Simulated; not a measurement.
# AlPNH (triplet): PBE, r2SCAN, PBE0, B3LYP, r2SCAN0 over vertical spin and charge gaps and displaced geometries, cc-pVDZ, part 2 of 3

Gaussian basis; cc-pVDZ, all electrons in the functionals. Earlier steps stand in the parts before.

## (16) PBE0, charge 0, triplet

Contents of in.yaml:

```yaml
crystal:
  periodic: [false, false, false]
  atoms:
    - {symbol: N, position_ang: [0.000000, 0.000000, 1.130338]}
    - {symbol: Al, position_ang: [0.000000, 0.000000, -0.499668]}
    - {symbol: P, position_ang: [0.000000, 0.000000, -2.759714]}
    - {symbol: H, position_ang: [0.000000, 0.000000, 2.129045]}
basis:
  gaussian: {orbitals: cc-pVDZ}
magnetization: {spin_polarized: true, initial_magnetization: 2}
hamiltonian: {xc: {name: PBE0}}
output: {forces: true, orbitals: {seedname: orbitals}}
```

Launch:

```sh
$ dft run in.yaml --threads 1 --pin off --events-out ev --progress --plain --max-ram 2393MiB
```

Output:

```text
Functional definition: PBE0
  name "PBE0"
  cite "Adamo & Barone, J. Chem. Phys. 110, 6158 (1999) doi:10.1063/1.478522"
  cite "Perdew, Burke & Ernzerhof, Phys. Rev. Lett. 77, 3865 (1996) doi:10.1103/PhysRevLett.77.3865"
  parent pbe
  parameter a = 0.25
  parameter kappa = 0.804
  parameter beta = 0.06672455060314922
  exchange = (1 - a)*pbe_x(kappa = kappa, mu = beta*pi^2/3) + a*exact_x
  correlation = pbe_c(beta = beta)
554 factors; integrals over basis functions are off by at most 1.3e-3 eV
mean field evaluation 1: about -17368.6371 eV, gradient 5.0e1 eV
mean field evaluation 2: about -17245.6036 eV, gradient 1.1e2 eV
mean field evaluation 4: about -17360.3670 eV, gradient 4.8e1 eV
mean field evaluation 8: about -17380.8802 eV, gradient 6.6e-1 eV
mean field evaluation 16: about -17380.9591 eV, gradient 9.2e-3 eV
mean field -17380.95907070 eV, -638.7384646110 hartree, gradient 2.2e-5 eV, S^2 2.045221; 1 other end points of the search recorded, 0 dependent functions left out
the calculation of the forces begins
reference -17380.95909609 eV, -638.7384655440 hartree; 19, 17 occupied and 36, 38 virtual orbitals, 554 factors
Total energy: -17380.95909609 eV, -638.7384655440 hartree
Atom 0 at     0.000000     0.000000     1.130338 Å, force    -0.000000    -0.000000     0.465736 eV/Å
Atom 1 at     0.000000     0.000000    -0.499668 Å, force     0.000000     0.000000    -0.683347 eV/Å
Atom 2 at     0.000000     0.000000    -2.759714 Å, force    -0.000000    -0.000000    -0.122538 eV/Å
Atom 3 at     0.000000     0.000000     2.129045 Å, force     0.000000     0.000000     0.340149 eV/Å
Dipole moment:     0.000000    -0.000000    -0.175004 e Å
```

Run time: 3 s. Hardware: 1 thread of Arm Neoverse V2, shared host.

From the report: ⟨S²⟩ of the determinant 2.045 (pure triplet: 2.00).

Orbitals, density, ELF and potential are computed afterwards from the orbital file.

Frontier orbitals at PBE0/cc-pVDZ (alpha spin), with the share of their density that lies nearest to each atom:

| orbital | energy (eV) | lies on |
| --- | --- | --- |
| HOMO | -7.14 | N1 71 %; P3 11 %; H4 10 % |
| LUMO | -1.27 | Al2 56 %; P3 29 %; N1 11 % |

ELF in a plane through or near 4 of the atoms.

Ten even steps from ' ' (0.00) to '@' (1.00):
```
                                                        
            ..            ....                          
        ..::::::............::::....                    
      ::==++++==--::--::::::======::..                  
      --++****++==--==--::--==++++--..                  
    ::++##%%%%##++++**++::--++##**==::..                
  ..--**%%%%%%########==..::++%%##**====--..            
  ::==##@@%%++::**%%##..    --%%%%########++::          
  ::++%%@@==..--==%%**..##--  %%****%%@@@@##==          
  ::++%%@@..++%%::%%++--####  ##::--@@@@@@%%++          
  ::++%%@@..**%%::%%++--**##  ##----@@@@@@%%++          
  ::++%%@@==::====%%**::##--  %%++**%%@@@@##==          
  ::==##@@%%==::**%%##....  --%%%%########++::          
  ..--**%%%%%%########==..::++%%##**====--..            
    ::++##%%%%##++++**++::--++##**==::..                
      --++****++----==--::--==++++--..                  
      ::==++++==--::--::::::======::..                  
        ..::::::............::::..                      
            ..            ....                          
                                                        
```
The map spans 10.7 Å across and 5.2 Å up, centred on the molecule. Atoms in the plane (x, y in Å): N1 (1.1, 0.0), Al2 (-0.5, 0.0), P3 (-2.8, 0.0), H4 (2.1, 0.0).

log10 of the density (e/Å³) in the same plane.

Values, 10 rows by 14 columns:
```
-4.0 -3.8 -3.0 -2.7 -2.6 -2.7 -2.6 -2.7 -3.0 -3.4 -4.0 -4.0 -4.0 -4.0
-4.0 -3.0 -2.2 -1.8 -1.9 -1.9 -1.9 -1.9 -2.0 -2.4 -3.3 -4.0 -4.0 -4.0
-3.5 -2.5 -1.6 -1.2 -1.3 -1.4 -1.4 -1.3 -1.3 -1.7 -2.6 -3.5 -4.0 -4.0
-3.0 -2.0 -0.9 -0.4 -0.5 -0.8 -0.9 -0.7 -0.4 -0.8 -1.6 -2.7 -4.0 -4.0
-2.8 -1.7 -0.5  0.6 -0.1 -0.4  1.0 -0.3  0.5  0.1 -0.8 -2.1 -3.8 -4.0
-2.7 -1.6 -0.4  1.4  0.2 -0.3  1.7 -0.1  1.3  0.4 -0.6 -2.0 -3.8 -4.0
-2.9 -1.8 -0.6 -0.1 -0.3 -0.5 -0.2 -0.5  0.1 -0.3 -1.2 -2.4 -3.9 -4.0
-3.3 -2.2 -1.2 -0.8 -0.9 -1.1 -1.1 -1.0 -0.9 -1.2 -2.1 -3.1 -4.0 -4.0
-3.7 -2.6 -1.8 -1.4 -1.5 -1.6 -1.6 -1.5 -1.6 -1.9 -2.8 -3.7 -4.0 -4.0
-4.0 -3.4 -2.6 -2.3 -2.2 -2.3 -2.3 -2.3 -2.5 -3.0 -3.8 -4.0 -4.0 -4.0
```
The map spans 10.7 Å across and 5.2 Å up, centred on the molecule. Atoms in the plane (x, y in Å): N1 (1.1, 0.0), Al2 (-0.5, 0.0), P3 (-2.8, 0.0), H4 (2.1, 0.0).

On the surface of density 0.002 e/bohr³ the electrostatic potential runs from -1.10 V near N1 to 1.47 V near Al2.

The spin density lies nearest to P3 72 %; N1 16 %; Al2 10 % (beta excess).

## (17) PBE0, charge 0, singlet

in.yaml, as its differences from that of step 16:

```diff
@@ -9,4 +9,4 @@
   gaussian: {orbitals: cc-pVDZ}
-magnetization: {spin_polarized: true, initial_magnetization: 2}
+magnetization: {spin_polarized: true, initial_magnetization: 0}
 hamiltonian: {xc: {name: PBE0}}
-output: {forces: true, orbitals: {seedname: orbitals}}
+output: {orbitals: {seedname: orbitals}}
```

Same command.

Output, shortened:

```text
Functional definition: PBE0
  name "PBE0"
  cite "Adamo & Barone, J. Chem. Phys. 110, 6158 (1999) doi:10.1063/1.478522"
  cite "Perdew, Burke & Ernzerhof, Phys. Rev. Lett. 77, 3865 (1996) doi:10.1103/PhysRevLett.77.3865"
  parent pbe
[...]
554 factors; integrals over basis functions are off by at most 1.3e-3 eV
[...]
mean field -17380.63725677 eV, -638.7266381672 hartree, gradient 8.2e-6 eV, S^2 1.029702; 8 other end points of the search recorded, 0 dependent functions left out
reference -17380.63728172 eV, -638.7266390843 hartree; 18, 18 occupied and 37, 37 virtual orbitals, 554 factors
Total energy: -17380.63728172 eV, -638.7266390843 hartree
```

Wall time 15 s (1 thread of Arm Neoverse V2, shared host).

From the report: ⟨S²⟩ of the determinant 1.030 (pure singlet: 0.00). The determinant is far from a pure spin state, so its energy mixes those of several spin states (harmless only where they are near-degenerate, as at dissociation).

From charge 0, triplet: +31.1 kJ/mol.

## (18) PBE0, charge 0, quintet

in.yaml, as its differences from that of step 17:

```diff
@@ -9,3 +9,3 @@
   gaussian: {orbitals: cc-pVDZ}
-magnetization: {spin_polarized: true, initial_magnetization: 0}
+magnetization: {spin_polarized: true, initial_magnetization: 4}
 hamiltonian: {xc: {name: PBE0}}
```

Same command.

Output, shortened:

```text
Functional definition: PBE0
  name "PBE0"
  cite "Adamo & Barone, J. Chem. Phys. 110, 6158 (1999) doi:10.1063/1.478522"
  cite "Perdew, Burke & Ernzerhof, Phys. Rev. Lett. 77, 3865 (1996) doi:10.1103/PhysRevLett.77.3865"
  parent pbe
[...]
554 factors; integrals over basis functions are off by at most 1.3e-3 eV
[...]
mean field -17378.00369322 eV, -638.6298564920 hartree, gradient 1.7e-5 eV, S^2 6.006099; 4 other end points of the search recorded, 0 dependent functions left out
reference -17378.00371959 eV, -638.6298574608 hartree; 20, 16 occupied and 35, 39 virtual orbitals, 554 factors
Total energy: -17378.00371959 eV, -638.6298574608 hartree
```

Run time: 5.5 s. Hardware: 1 thread of Arm Neoverse V2, shared host.

From the report: ⟨S²⟩ of the determinant 6.006 (pure quintet: 6.00).

From charge 0, triplet: +285.2 kJ/mol.

## (19) PBE0, charge 1, doublet

in.yaml, as its differences from that of step 18:

```diff
@@ -9,3 +9,4 @@
   gaussian: {orbitals: cc-pVDZ}
-magnetization: {spin_polarized: true, initial_magnetization: 4}
+total_charge: 1
+magnetization: {spin_polarized: true, initial_magnetization: 1}
 hamiltonian: {xc: {name: PBE0}}
```

Same command.

Output, shortened:

```text
Functional definition: PBE0
  name "PBE0"
  cite "Adamo & Barone, J. Chem. Phys. 110, 6158 (1999) doi:10.1063/1.478522"
  cite "Perdew, Burke & Ernzerhof, Phys. Rev. Lett. 77, 3865 (1996) doi:10.1103/PhysRevLett.77.3865"
  parent pbe
[...]
554 factors; integrals over basis functions are off by at most 1.3e-3 eV
[...]
mean field -17372.68675206 eV, -638.4344625080 hartree, gradient 5.5e-5 eV, S^2 1.726891; 7 other end points of the search recorded, 0 dependent functions left out
reference -17372.68677883 eV, -638.4344634919 hartree; 18, 17 occupied and 37, 38 virtual orbitals, 554 factors
Total energy: -17372.68677883 eV, -638.4344634919 hartree
```

Run time: 8.5 s. Hardware: 1 thread of Arm Neoverse V2, shared host.

From the report: ⟨S²⟩ of the determinant 1.727 (pure doublet: 0.75). The determinant is far from a pure spin state, so its energy mixes those of several spin states (harmless only where they are near-degenerate, as at dissociation).

From charge 0, triplet: +798.2 kJ/mol.

The fields below are evaluated on a grid from the run's orbitals.

Frontier orbitals at PBE0/cc-pVDZ (alpha spin), with the share of their density that lies nearest to each atom:

| orbital | energy (eV) | lies on |
| --- | --- | --- |
| HOMO | -13.26 | P3 63 %; N1 27 %; Al2 6 % |
| LUMO | -10.02 | N1 68 %; Al2 17 %; H4 10 % |

ELF in a plane through or near 4 of the atoms.

Ten even steps from ' ' (0.00) to '@' (1.00):
```
                                                        
                                                        
        ..::::::..  ..      ..::::..                    
      ..--==++==::::::::....--++++--::                  
      ::==****++--------..::==****++::                  
    ..==##%%%%##++++**++::--**%%%%**==..                
    ::**%%@@%%##**####==..::**%%%%##++==--..            
  ..--##@@%%++::**%%%%..    --@@@@%%##%%##==..          
  ..==%%@@==..--==%%##..##--  %%####@@@@@@##::          
  ..==%%@@::++%%::%%**--####  %%::--@@@@@@##==          
  ..==%%@@..**%%::%%++--**##  %%----@@@@@@%%==          
  ..==%%@@==::====%%##::##--  %%**##@@@@@@##::          
  ..--##@@%%==--**%%%%::..  --@@@@%%##%%##==..          
    ::**%%%%%%##**####==..::**%%%%##++==--..            
    ..==##%%%%##++++**++::--**%%%%**==..                
      ::==****++--------..::==##**++::                  
      ..--==++==::::::::....--++++--::                  
        ..::::::..  ..      ..::::..                    
                                                        
                                                        
```
The map spans 10.7 Å across and 5.2 Å up, centred on the molecule. Atoms in the plane (x, y in Å): N1 (1.1, 0.0), Al2 (-0.5, 0.0), P3 (-2.8, 0.0), H4 (2.1, 0.0).

log10 of the density (e/Å³) in the same plane.

Ten even steps from ' ' (-4.0) to '@' (1.7):
```
        ....::::::................                      
      ..::::::::::::::::::::::::::....                  
    ..::--------------------------::::..                
  ..::----==============--========----::..              
  ..::--==============================--::..            
..::::--==++++++++++++++==++++++++++====--::..          
..::--==++********++++++++++++******++====::..          
..::--==++**********************##****++==--::          
..----++****%%%%******##%%##**##%%####**++==--..        
..----++**##@@@@##****##@@%%**##%%%%####++==--..        
..----++**##@@@@##****##@@%%**##@@%%####++==--..        
..----++****##%%******##%%##**########**++==--..        
..::--==++**********************##****++==--::..        
..::--==++********++++++++++++******++++==::..          
..::::--==++++++++++++++==++++++++++====--::..          
  ..::--============================----::..            
  ..::----==============--========----::..              
    ..::--------------------------::::..                
      ..::::::::::::::::::::::::::....                  
        ....::::::................                      
```
The map spans 10.7 Å across and 5.2 Å up, centred on the molecule. Atoms in the plane (x, y in Å): N1 (1.1, 0.0), Al2 (-0.5, 0.0), P3 (-2.8, 0.0), H4 (2.1, 0.0).

On the surface of density 0.002 e/bohr³ the electrostatic potential runs from 4.28 V near N1 to 8.40 V near Al2.

The spin density lies nearest to P3 59 %; N1 29 % (beta excess); Al2 8 %.

## (20) PBE0, charge 1, quartet

in.yaml, as its differences from that of step 19:

```diff
@@ -10,3 +10,3 @@
 total_charge: 1
-magnetization: {spin_polarized: true, initial_magnetization: 1}
+magnetization: {spin_polarized: true, initial_magnetization: 3}
 hamiltonian: {xc: {name: PBE0}}
```

Same command.

Output, shortened:

```text
Functional definition: PBE0
  name "PBE0"
  cite "Adamo & Barone, J. Chem. Phys. 110, 6158 (1999) doi:10.1063/1.478522"
  cite "Perdew, Burke & Ernzerhof, Phys. Rev. Lett. 77, 3865 (1996) doi:10.1103/PhysRevLett.77.3865"
  parent pbe
[...]
554 factors; integrals over basis functions are off by at most 1.3e-3 eV
[...]
mean field -17372.64661392 eV, -638.4329874589 hartree, gradient 5.8e-5 eV, S^2 3.760347; 2 other end points of the search recorded, 0 dependent functions left out
reference -17372.64664103 eV, -638.4329884552 hartree; 19, 16 occupied and 36, 39 virtual orbitals, 554 factors
Total energy: -17372.64664103 eV, -638.4329884552 hartree
```

Run time: 4.9 s. Hardware: 1 thread of Arm Neoverse V2, shared host.

From the report: ⟨S²⟩ of the determinant 3.760 (pure quartet: 3.75).

From charge 0, triplet: +802.0 kJ/mol.

## (21) PBE0, displaced geometry v1

Contents of in.yaml:

```yaml
crystal:
  periodic: [false, false, false]
  atoms:
    - {symbol: N, position_ang: [0.002337, -0.001845, 1.152559]}
    - {symbol: Al, position_ang: [0.001504, -0.017987, -0.488601]}
    - {symbol: P, position_ang: [0.049468, 0.041323, -2.791260]}
    - {symbol: H, position_ang: [-0.053309, -0.021491, 2.127302]}
basis:
  gaussian: {orbitals: cc-pVDZ}
magnetization: {spin_polarized: true, initial_magnetization: 2}
hamiltonian: {xc: {name: PBE0}}
output: {orbitals: {seedname: orbitals}}
```

Same command.

Output, shortened:

```text
Functional definition: PBE0
  name "PBE0"
  cite "Adamo & Barone, J. Chem. Phys. 110, 6158 (1999) doi:10.1063/1.478522"
  cite "Perdew, Burke & Ernzerhof, Phys. Rev. Lett. 77, 3865 (1996) doi:10.1103/PhysRevLett.77.3865"
  parent pbe
[...]
554 factors; integrals over basis functions are off by at most 1.2e-3 eV
[...]
mean field -17380.93818850 eV, -638.7376972043 hartree, gradient 3.0e-5 eV, S^2 2.045216; 2 other end points of the search recorded, 0 dependent functions left out
reference -17380.93821382 eV, -638.7376981348 hartree; 19, 17 occupied and 36, 38 virtual orbitals, 554 factors
Total energy: -17380.93821382 eV, -638.7376981348 hartree
```

It took 3 s on 1 thread of Arm Neoverse V2, shared host.

From the report: ⟨S²⟩ of the determinant 2.045 (pure triplet: 2.00).

From charge 0, triplet: +2.0 kJ/mol.

## (22) PBE0, displaced geometry v2

Contents of in.yaml:

```yaml
crystal:
  periodic: [false, false, false]
  atoms:
    - {symbol: N, position_ang: [0.064568, 0.023749, 1.121179]}
    - {symbol: Al, position_ang: [-0.100306, 0.032123, -0.497233]}
    - {symbol: P, position_ang: [-0.023685, -0.000301, -2.765459]}
    - {symbol: H, position_ang: [0.059423, -0.055571, 2.141514]}
basis:
  gaussian: {orbitals: cc-pVDZ}
magnetization: {spin_polarized: true, initial_magnetization: 2}
hamiltonian: {xc: {name: PBE0}}
output: {orbitals: {seedname: orbitals}}
```

Launched as before.

Output, shortened:

```text
Functional definition: PBE0
  name "PBE0"
  cite "Adamo & Barone, J. Chem. Phys. 110, 6158 (1999) doi:10.1063/1.478522"
  cite "Perdew, Burke & Ernzerhof, Phys. Rev. Lett. 77, 3865 (1996) doi:10.1103/PhysRevLett.77.3865"
  parent pbe
[...]
554 factors; integrals over basis functions are off by at most 1.4e-3 eV
[...]
mean field -17380.94413074 eV, -638.7379155777 hartree, gradient 1.8e-5 eV, S^2 2.044800; 2 other end points of the search recorded, 0 dependent functions left out
reference -17380.94415634 eV, -638.7379165185 hartree; 19, 17 occupied and 36, 38 virtual orbitals, 554 factors
Total energy: -17380.94415634 eV, -638.7379165185 hartree
```

It took 3.2 s on 1 thread of Arm Neoverse V2, shared host.

From the report: ⟨S²⟩ of the determinant 2.045 (pure triplet: 2.00).

From charge 0, triplet: +1.4 kJ/mol.

## (23) B3LYP, charge 0, triplet

Contents of in.yaml:

```yaml
crystal:
  periodic: [false, false, false]
  atoms:
    - {symbol: N, position_ang: [0.000000, 0.000000, 1.130338]}
    - {symbol: Al, position_ang: [0.000000, 0.000000, -0.499668]}
    - {symbol: P, position_ang: [0.000000, 0.000000, -2.759714]}
    - {symbol: H, position_ang: [0.000000, 0.000000, 2.129045]}
basis:
  gaussian: {orbitals: cc-pVDZ}
magnetization: {spin_polarized: true, initial_magnetization: 2}
hamiltonian: {xc: {name: B3LYP}}
```

Launched as before.

Output, shortened:

```text
Functional definition: B3LYP
  name "B3LYP"
  cite "Stephens, Devlin, Chabalowski & Frisch, J. Phys. Chem. 98, 11623 (1994) doi:10.1021/j100096a001"
  cite "Becke, Phys. Rev. A 38, 3098 (1988) doi:10.1103/PhysRevA.38.3098"
  cite "Lee, Yang & Parr, Phys. Rev. B 37, 785 (1988) doi:10.1103/PhysRevB.37.785"
  cite "Vosko, Wilk & Nusair, Can. J. Phys. 58, 1200 (1980) doi:10.1139/p80-159"
[...]
554 factors; integrals over basis functions are off by at most 1.3e-3 eV
[...]
mean field -17390.36200644 eV, -639.0840161258 hartree, gradient 1.5e-5 eV, S^2 2.036169; 1 other end points of the search recorded, 0 dependent functions left out
reference -17390.36222204 eV, -639.0840240490 hartree; 19, 17 occupied and 36, 38 virtual orbitals, 554 factors
Total energy: -17390.36222204 eV, -639.0840240490 hartree
```

It took 2.3 s on 1 thread of Arm Neoverse V2, shared host.

From the report: ⟨S²⟩ of the determinant 2.036 (pure triplet: 2.00).

## (24) B3LYP, charge 0, singlet

in.yaml, as its differences from that of step 23:

```diff
@@ -9,3 +9,3 @@
   gaussian: {orbitals: cc-pVDZ}
-magnetization: {spin_polarized: true, initial_magnetization: 2}
+magnetization: {spin_polarized: true, initial_magnetization: 0}
 hamiltonian: {xc: {name: B3LYP}}
```

Launched as before.

Output, shortened:

```text
Functional definition: B3LYP
  name "B3LYP"
  cite "Stephens, Devlin, Chabalowski & Frisch, J. Phys. Chem. 98, 11623 (1994) doi:10.1021/j100096a001"
  cite "Becke, Phys. Rev. A 38, 3098 (1988) doi:10.1103/PhysRevA.38.3098"
  cite "Lee, Yang & Parr, Phys. Rev. B 37, 785 (1988) doi:10.1103/PhysRevB.37.785"
  cite "Vosko, Wilk & Nusair, Can. J. Phys. 58, 1200 (1980) doi:10.1139/p80-159"
[...]
554 factors; integrals over basis functions are off by at most 1.3e-3 eV
[...]
mean field -17390.09286976 eV, -639.0741255354 hartree, gradient 7.7e-6 eV, S^2 1.019226; 10 other end points of the search recorded, 0 dependent functions left out
reference -17390.09308460 eV, -639.0741334307 hartree; 18, 18 occupied and 37, 37 virtual orbitals, 554 factors
Total energy: -17390.09308460 eV, -639.0741334307 hartree
```

Run time: 17 s. Hardware: 1 thread of Arm Neoverse V2, shared host.

From the report: ⟨S²⟩ of the determinant 1.019 (pure singlet: 0.00). The determinant is far from a pure spin state, so its energy mixes those of several spin states (harmless only where they are near-degenerate, as at dissociation).

From charge 0, triplet: +26.0 kJ/mol.

## (25) B3LYP, charge 0, quintet

in.yaml, as its differences from that of step 24:

```diff
@@ -9,3 +9,3 @@
   gaussian: {orbitals: cc-pVDZ}
-magnetization: {spin_polarized: true, initial_magnetization: 0}
+magnetization: {spin_polarized: true, initial_magnetization: 4}
 hamiltonian: {xc: {name: B3LYP}}
```

Same command.

Output, shortened:

```text
Functional definition: B3LYP
  name "B3LYP"
  cite "Stephens, Devlin, Chabalowski & Frisch, J. Phys. Chem. 98, 11623 (1994) doi:10.1021/j100096a001"
  cite "Becke, Phys. Rev. A 38, 3098 (1988) doi:10.1103/PhysRevA.38.3098"
  cite "Lee, Yang & Parr, Phys. Rev. B 37, 785 (1988) doi:10.1103/PhysRevB.37.785"
  cite "Vosko, Wilk & Nusair, Can. J. Phys. 58, 1200 (1980) doi:10.1139/p80-159"
[...]
554 factors; integrals over basis functions are off by at most 1.3e-3 eV
[...]
mean field -17387.23530678 eV, -638.9691120329 hartree, gradient 1.7e-5 eV, S^2 6.004872; 4 other end points of the search recorded, 0 dependent functions left out
reference -17387.23551447 eV, -638.9691196654 hartree; 20, 16 occupied and 35, 39 virtual orbitals, 554 factors
Total energy: -17387.23551447 eV, -638.9691196654 hartree
```

Run time: 6 s. Hardware: 1 thread of Arm Neoverse V2, shared host.

From the report: ⟨S²⟩ of the determinant 6.005 (pure quintet: 6.00).

From charge 0, triplet: +301.7 kJ/mol.

## (26) B3LYP, charge 1, doublet

in.yaml, as its differences from that of step 25:

```diff
@@ -9,3 +9,4 @@
   gaussian: {orbitals: cc-pVDZ}
-magnetization: {spin_polarized: true, initial_magnetization: 4}
+total_charge: 1
+magnetization: {spin_polarized: true, initial_magnetization: 1}
 hamiltonian: {xc: {name: B3LYP}}
```

The command is unchanged.

Output, shortened:

```text
Functional definition: B3LYP
  name "B3LYP"
  cite "Stephens, Devlin, Chabalowski & Frisch, J. Phys. Chem. 98, 11623 (1994) doi:10.1021/j100096a001"
  cite "Becke, Phys. Rev. A 38, 3098 (1988) doi:10.1103/PhysRevA.38.3098"
  cite "Lee, Yang & Parr, Phys. Rev. B 37, 785 (1988) doi:10.1103/PhysRevB.37.785"
  cite "Vosko, Wilk & Nusair, Can. J. Phys. 58, 1200 (1980) doi:10.1139/p80-159"
[...]
554 factors; integrals over basis functions are off by at most 1.3e-3 eV
[...]
mean field -17381.99749092 eV, -638.7766258503 hartree, gradient 1.2e-5 eV, S^2 1.704408; 7 other end points of the search recorded, 0 dependent functions left out
reference -17381.99770369 eV, -638.7766336693 hartree; 18, 17 occupied and 37, 38 virtual orbitals, 554 factors
Total energy: -17381.99770369 eV, -638.7766336693 hartree
```

Wall time 9.5 s (1 thread of Arm Neoverse V2, shared host).

From the report: ⟨S²⟩ of the determinant 1.704 (pure doublet: 0.75). The determinant is far from a pure spin state, so its energy mixes those of several spin states (harmless only where they are near-degenerate, as at dissociation).

From charge 0, triplet: +807.1 kJ/mol.

[end of part 2 of 3]
